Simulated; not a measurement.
## Data sheet: PbO (DFT)

PbO:
```xyz
4
Lattice="4.0343 0.0000 0.0000 0.0000 4.0343 0.0000 0.0000 0.0000 4.9952" Properties=species:S:1:pos:R:3 pbc="T T T"
Pb     2.0172     0.0000     1.1872
Pb     0.0000     2.0172     3.8080
O      0.0000     0.0000     0.0000
O      2.0172     2.0172     0.0000
```

Space group P4/nmm (No. 129); conventional cell a = b = 4.034 Å, c = 4.995 Å, α = β = γ = 90.00°.

Method: PBE+D3(BJ) in a plane-wave PAW code. Structure relaxed to zero pressure with the same functional. Other levels are named where they apply.

### Cell and energy

```json
{
  "volume_per_atom": "20.33 Å³",
  "density": "9.12 g/cm³",
  "Formation energy from the elements (no fitted shifts)": "-1.08 eV/atom"
}
```

### Electronic structure

```json
{
 "band_gap": "1.27 eV (indirect)",
 "valence_band_maximum": "off the standard path, at k = (-0.094, -0.078, 0.000) in fractions of the reciprocal vectors",
 "conduction_band_minimum": "at M",
 "smallest_direct_gap_on_the_standard_path": "2.18 eV",
 "HSE06 gap on the PBE+D3(BJ) cell": "1.97 eV",
 "Gap with spin–orbit coupling": "1.23 eV"
}
```

### Dielectric response

```json
{
 "Electronic dielectric constant ε∞ (DFPT)": "6.82 (xx = yy), 6.11 (zz)",
 "Static dielectric constant ε0 (ions relaxed, cell fixed)": "21.2 (xx = yy), 8.95 (zz)",
 "Born charges (a third of the trace)": "Pb +2.87, O -2.87 e"
}
```

### Phonons

```json
{
 "Highest zone-centre frequency (without LO–TO term)": "395 cm⁻¹",
 "zone_centre_stability": "no imaginary mode at Γ",
 "dynamical_stability_on_the_path": "stable (no imaginary branch)",
 "zero_point_energy": "39.0 meV/atom",
 "Vibrational entropy at 300 K": "34.4 J/(K·mol of atoms)"
}
```

### Charges

```json
{
 "bader_charges": "Pb +1.16, O -1.16 e"
}
```

Measured values beside these (the calculation is for a static lattice, so differences also hold thermal and zero-point effects unless the basis says static lattice):

```tsv
quantity	measured	PBE+D3(BJ)	basis and source
gap (eV)	2.03	1.27 (1.23 with spin–orbit coupling); HSE06 1.97	optical gap; temperature not stated; as given in Jiangang He, Cesare Franchini, Journal of Physics Condensed Matter (2017), arXiv:1706.08159
a (Å)	3.975	4.034	room temperature; as given in P. Canepa, P. Ugliengo, M. Alfredsson, The Journal of Physical Chemistry C (2012), arXiv:1204.2842
c (Å)	5.023	4.995	room temperature; as given in P. Canepa, P. Ugliengo, M. Alfredsson, The Journal of Physical Chemistry C (2012), arXiv:1204.2842
ΔH_f (eV/atom)	-1.14	-1.08	room temperature; 298 K; as given in arXiv:1811.08952
```

Symmetry was held in the PBE+D3(BJ) relaxation. The references are the lowest solids computed at this level, not always the standard phases (solids in place of the gases). Spin–orbit coupling is left out wherever it is not named.

Potentials: the later of the program's two PAW sets.
